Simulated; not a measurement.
# SiOF+ (singlet): trial inputs and their diagnosis

2 inputs are run for SiOF+ (singlet) as typed; the log has to tell whether the result can be used and what must change.

Program: an electronic-structure code, Gaussian basis. Level of theory: the settings change from run to run. These are calculated values, not measurements.

23 further runs of the same task are left out: 4 for a known fault of the program, 8 that didn't finish, 11 set aside as unsound or not needed.

### 1 The geometry

The geometry is a PBE0/def2-TZVP stationary point (not a proven minimum) of the parent state, kept for this charge and spin.

3 atoms, charge 1, spin multiplicity 1.

Atoms are counted from 1 here; the program's logs count them from 0.

Bond lengths: F1–Si2 1.587 Å, Si2–O3 1.520 Å. Angles: F1–Si2–O3 126.9°.

Geometry (Å):

```xyz
3

F     0.00000   -0.27959    1.34648
Si    0.00000    0.38286   -0.09516
O     0.00000   -0.34009   -1.43183
```

### 2 Try 1

File in.yaml:

```yaml
crystal:
  periodic: [false, false, false]
  atoms:
    - {symbol: F, position_ang: [0.000000, -0.279589, 1.346482]}
    - {symbol: Si, position_ang: [0.000000, 0.382864, -0.095161]}
    - {symbol: O, position_ang: [0.000000, -0.340087, -1.431827]}
basis:
  gaussian: {orbitals: def2-mTZVP}
total_charge: 1
correlation: {active_space: {window: {electrons: 6, orbitals: 2}}}
```

On the command line:

```console
> dft run in.yaml --threads 1 --pin off --events-out ev --progress --plain --max-ram 2393MiB
```

Output:

```text
Functional definition: HF
  name "HF"
  cite "Fock, Z. Phys. 61, 126 (1930) doi:10.1007/BF01340294"
  parent pbe
  exchange = exact_x
  correlation = 0
537 factors; integrals over basis functions are off by at most 9.6e-4 eV
mean field evaluation 1: about -12585.1468 eV, gradient 8.1e1 eV
mean field evaluation 2: about -12585.1502 eV, gradient 8.1e1 eV
mean field evaluation 4: about -12596.2142 eV, gradient 1.6e1 eV
mean field evaluation 8: about -12596.7482 eV, gradient 4.6e-1 eV
mean field evaluation 16: about -12596.7548 eV, gradient 1.9e-6 eV
mean field -12596.75477044 eV, -462.9221994265 hartree, gradient 1.9e-6 eV, S^2 0.000000; 0 other end points of the search recorded, 0 dependent functions left out
reference -12596.75477044 eV, -462.9221994265 hartree; 15, 15 occupied and 50, 50 virtual orbitals, 537 factors
Error: 6 electrons in 2 orbitals form no window around the highest filled level of the reference
```

Wall time 0.42 s (1 thread of Arm Neoverse V1, shared host).

What is wrong: The run stopped with an error. The active window can't be built from these electrons and orbitals. To mend it, choose counts that fit the spin, the electrons and the basis.

### 3 Try 2

File in.yaml:

```yaml
crystal:
  periodic: [false, false, false]
  atoms:
    - {symbol: F, position_ang: [0.000000, -0.279589, 1.346482]}
    - {symbol: Si, position_ang: [0.000000, 0.382864, -0.095161]}
    - {symbol: O, position_ang: [0.000000, -0.340087, -1.431827]}
basis:
  gaussian: {orbitals: def2-mTZVP}
total_charge: 1
magnetization: {spin_polarized: false, initial_magnetization: 1}
hamiltonian: {xc: hf}
scf: {lower_state_search: light}
output: {forces: true, orbitals: {seedname: orbitals}}
```

Launched as before.

Output:

```text
Error: a molecule whose nuclei and cores have a total charge of 31 cannot have a net charge of 1 together with 1 unpaired electrons
```

It took 0.03 s on 1 thread of Arm Neoverse V1, shared host.

Diagnosis: The run was refused. The number of unpaired electrons doesn't fit the electron count. Fix: make charge and initial_magnetization agree.

### 4 Summary

```tsv
try	level	ended	cause	time
1	CASSCF(6,2)/def2-mTZVP	stopped by an error	the active window can't be built from these electrons and orbitals	0.42 s
2	HF/def2-mTZVP	refused	the number of unpaired electrons doesn't fit the electron count	0.03 s
```

1 stopped by an error, 1 refused.
